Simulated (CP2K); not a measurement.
# AM1 run of CH4S (methanethiol)

What is the vertical ionisation energy of CH4S (methanethiol) at AM1? 

Program for the calculation: CP2K 2026.2.

4 further runs of the same task are left out: 1 that didn't finish, 3 set aside as unsound or not needed.

**What was measured.**

NIST CCCBDB quotes, for the gas: vertical ionisation energy 9.44 eV; dipole moment 1.52 D.

The results are compared with them further down.

## Step 1: The system as given

CH4S: 6 atoms, total charge 0, spin state singlet. As SMILES, `CS`. The shape is that of a PBE0-D4/def2-TZVP optimisation.

Bond lengths: C1–S2 1.806 Å, C1–H3 1.089 Å, C1–H4 1.090 Å, C1–H5 1.089 Å, S2–H6 1.342 Å. Angles: C1–S2–H6 97.1°, S2–C1–H3 111.5°, S2–C1–H4 106.2°, S2–C1–H5 111.5°, H3–C1–H4 108.6°, H3–C1–H5 110.3°, H4–C1–H5 108.6°.

## Step 2: The energy at AM1

Contents of molecule.xyz:

```xyz
6

C     -0.144730    -0.282510    -0.375110
S      0.565000     0.041950     1.253720
H     -1.183620     0.040360    -0.430010
H     -0.109440    -1.363350    -0.511920
H      0.439040     0.186520    -1.166170
H      0.433740     1.377050     1.229490
```

Contents of job.inp:

```
&GLOBAL
   PROJECT job
   RUN_TYPE ENERGY
   PRINT_LEVEL MEDIUM
&END GLOBAL
&FORCE_EVAL
   METHOD QUICKSTEP
   &DFT
      &QS
         METHOD AM1
         EPS_DEFAULT 1.0E-10
         &SE
            &COULOMB
               CUTOFF [angstrom] 50
               RC_RANGE [angstrom] 0
            &END COULOMB
            &EXCHANGE
               CUTOFF [angstrom] 50
               RC_RANGE [angstrom] 0
            &END EXCHANGE
         &END SE
      &END QS
      &POISSON
         PERIODIC NONE
         POISSON_SOLVER ANALYTIC
      &END POISSON
      &SCF
         SCF_GUESS ATOMIC
         EPS_SCF 1.0E-06
         MAX_SCF 40
         &OT
            MINIMIZER DIIS
            PRECONDITIONER FULL_ALL
         &END OT
         &OUTER_SCF
            EPS_SCF 1.0E-06
            MAX_SCF 5
         &END OUTER_SCF
      &END SCF
      &PRINT
         &MOMENTS
            PERIODIC F
            REFERENCE COM
            MAX_MOMENT 1
         &END MOMENTS
         &MO_CUBES
            NLUMO 1
            NHOMO -1
            WRITE_CUBE F
         &END MO_CUBES
         &HIRSHFELD OFF
         &END HIRSHFELD
      &END PRINT
   &END DFT
   &SUBSYS
      &CELL
         ABC 17.7 18.7 18.4
         PERIODIC NONE
      &END CELL
      &TOPOLOGY
         COORD_FILE_NAME molecule.xyz
         COORD_FILE_FORMAT XYZ
         &CENTER_COORDINATES
         &END CENTER_COORDINATES
      &END TOPOLOGY
   &END SUBSYS
&END FORCE_EVAL
```

Started as:

```console
OMP_NUM_THREADS=1 cp2k.psmp -i job.inp > job.out 2>&1
```

The log of the run:

```text
CP2K| version string:                                       CP2K version 2026.2
[...]
 GLOBAL| Method name                                                        CP2K
[...]
 GLOBAL| Run type                                                         ENERGY
[...]
                             - Atoms:                                          6
[...]
                             - Spherical basis functions:                     12
[...]
 Number of electrons:                                                         14
[...]
     1 OT DIIS     0.15E+00    0.0     0.41922742       -11.4451172174 -1.14E+01
[...]
     3 OT DIIS     0.15E+00    0.0     0.00000050       -13.8762323614 -2.07E-10
  *** SCF run converged in     3 steps ***
  Core-core repulsion energy [eV]:                            489.53686601912551
  Core Hamiltonian energy [eV]:                              -586.27661231967875
  Two-electron integral energy [eV]:                         -561.70347793738438
  Electronic energy [eV]:                                    -867.12835128837094
  Total energy [eV]:                                         -377.59148526924542
  Atomic reference energy [eV]:                               377.46098799999140
  Heat of formation [kcal/mol]:                                -3.00933875799297
[...]
 SE_DIPOLE| Moment [Debye]          0.74903296      -0.86153793       1.47996819
 SE_DIPOLE| Derivative [a.u.]       0.00000000       0.00000000       0.00000000
 *** WARNING in qs_scf_post_se.F:140 :: Printing of MO cube files not ***
 *** implemented for Semi-Empirical method.                           ***
 ENERGY| Total FORCE_EVAL ( QS ) energy [hartree]            -13.876232361415486
[...]
```

It took 0.46 s on 1 thread of Arm Neoverse V2, shared host.

## Step 3: The doublet cation at the same level

molecule.xyz is that of step 2.

Contents of qs.inp:

```
&GLOBAL
  PROJECT_NAME qs
  RUN_TYPE ENERGY
  PRINT_LEVEL MEDIUM
&END GLOBAL
&FORCE_EVAL
  METHOD QUICKSTEP
  &DFT
    CHARGE 1
    MULTIPLICITY 2
    UNRESTRICTED_KOHN_SHAM T
    &QS
      METHOD AM1
      EPS_DEFAULT 1.0E-10
      &SE
        &COULOMB
          CUTOFF [angstrom] 50
          RC_RANGE [angstrom] 0
        &END COULOMB
        &EXCHANGE
          CUTOFF [angstrom] 50
          RC_RANGE [angstrom] 0
        &END EXCHANGE
      &END SE
    &END QS
    ! isolated system
    &POISSON
      PERIODIC NONE
      POISSON_SOLVER ANALYTIC
    &END POISSON
    ! SCF settings
    &SCF
      SCF_GUESS ATOMIC
      EPS_SCF 1.0E-06
      MAX_SCF 40
      &OT ON
        MINIMIZER DIIS
        PRECONDITIONER FULL_ALL
      &END OT
      &OUTER_SCF
        EPS_SCF 1.0E-06
        MAX_SCF 5
      &END OUTER_SCF
    &END SCF
    &PRINT
      &MOMENTS
        PERIODIC F
        REFERENCE COM
        MAX_MOMENT 1
      &END MOMENTS
      &MO_CUBES
        NLUMO 1
        NHOMO -1
        WRITE_CUBE F
      &END MO_CUBES
      &HIRSHFELD OFF
      &END HIRSHFELD
    &END PRINT
  &END DFT
  ! structure
  &SUBSYS
    &CELL
      ABC [angstrom] 17.7 18.7 18.4
      PERIODIC NONE
    &END CELL
    &TOPOLOGY
      COORD_FILE_NAME molecule.xyz
      COORD_FILE_FORMAT XYZ
      &CENTER_COORDINATES
      &END CENTER_COORDINATES
    &END TOPOLOGY
  &END SUBSYS
&END FORCE_EVAL
```

Started as:

```console
OMP_NUM_THREADS=1 cp2k.psmp qs.inp > qs.out
```

The log of the run:

```text
CP2K| version string:                                       CP2K version 2026.2
[...]
 GLOBAL| Method name                                                        CP2K
[...]
 GLOBAL| Run type                                                         ENERGY
[...]
                             - Atoms:                                          6
[...]
                             - Spherical basis functions:                     12
[...]
 Number of electrons:                                                          7
[...]
     1 OT DIIS     0.15E+00    0.0     0.25865236       -10.9809144137 -1.10E+01
[...]
    16 OT DIIS     0.15E+00    0.0     0.00000087       -13.5518886038 -1.13E-10
  *** SCF run converged in    16 steps ***
  Core-core repulsion energy [eV]:                            489.53686601912551
  Core Hamiltonian energy [eV]:                              -545.17161337615732
  Two-electron integral energy [eV]:                         -626.26179084574187
  Electronic energy [eV]:                                    -858.30250879902826
  Total energy [eV]:                                         -368.76564277990275
  Atomic reference energy [eV]:                               377.46098799999140
  Heat of formation [kcal/mol]:                               200.51944024984761
[...]
 SE_DIPOLE| Moment [Debye]          0.10549121      -0.98677266       0.03667837
 SE_DIPOLE| Derivative [a.u.]       0.00000000       0.00000000       0.00000000
 *** WARNING in qs_scf_post_se.F:140 :: Printing of MO cube files not ***
 *** implemented for Semi-Empirical method.                           ***
 ENERGY| Total FORCE_EVAL ( QS ) energy [hartree]            -13.551888603822423
[...]
```

Wall time 0.83 s (1 thread of Arm Neoverse V2, shared host).

## Step 4: What came out

At AM1:

```
                                          quantity           value
                        singlet CH4S: total energy    -13.87623 Eh
                       singlet CH4S: dipole moment          1.87 D
                   singlet CH4S: heat of formation   -3.0 kcal/mol
                      doublet cation: total energy    -13.55189 Eh
                 doublet cation: heat of formation  200.5 kcal/mol
vertical ionisation energy (to the doublet cation)        8.826 eV
```

What this shows: The vertical ionisation energy comes to 8.83 eV (204 kcal/mol). The measured vertical value is 9.44 eV (NIST CCCBDB): this level is 0.61 eV (7 %) too low. Experiment gives 1.52 D for the dipole moment (NIST CCCBDB), so the computed value is 0.35 D (23 %) too high.
